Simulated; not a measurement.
## Lattice thermal conductivity of KI (rock salt, Fm-3m)

Method: a three-phonon Boltzmann calculation with natural isotopes; PBEsol functional, plane-wave PAW; third-order constants from a 54-atom supercell out to 7.4 Å, harmonic mesh 3×3×3, k mesh 6×6×6, scattering mesh 13×13×13. Spin-orbit coupling is not included. Unless called populations, κ holds the coherence term between modes besides the Boltzmann populations.

```csv
T (K),κ (W/m/K),"κ, relaxation time",coherences (mean)
100,7.0,6.4,0.019
150,4.5,4.1,0.026
200,3.3,3.1,0.032
250,2.7,2.5,0.037
300,2.2,2.1,0.041
400,1.7,1.6,0.048
500,1.4,1.3,0.054
600,1.1,1.1,0.059
```

| Quantity | Value |
|---|---|
| highest phonon frequency | 4.0 THz |
| exponent n of κ ∝ T⁻ⁿ above 300 K | 0.96 |

Computed at 300 K against measurement: lattice thermal conductivity 2.23 computed, 2.60 measured W/(m K) (-14 %; Cormac Toher, Corey Oses, Jose J. Plata et al., Physical Review Materials (2017), arXiv:1611.05714).  

Four-phonon, boundary and defect scattering are left out; adding them would lower the computed value.

The crystal is held in this phase throughout; melting and phase transitions are not modelled.

The PAW data sets were generated under PBE and serve the other functionals too.
